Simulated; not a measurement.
**Question.** Au (fcc (Cu type), space group No. 225) is relaxed with r²SCAN (plane waves, PAW). What lattice parameters of the conventional cell result?

**Answer.** a = 4.124 Å.

Measured, for comparison: a (Å) 4.062 [static lattice; 0 K; as given in Daniel Mejia-Rodriguez, S. B. Trickey, Physical review. B. (2018), arXiv:1807.09216] against 4.124. The calculation is for a static lattice.

Space group Fm-3m (fcc (Cu type)). Symmetry was held in the r²SCAN relaxation. Scalar-relativistic: spin–orbit coupling is off unless named, which matters more the heavier the elements.

Potentials: the earlier of the program's two PAW sets. The files were generated under PBE; for other functionals the program regenerates the frozen cores, and for LDA and PBEsol the local potential too.
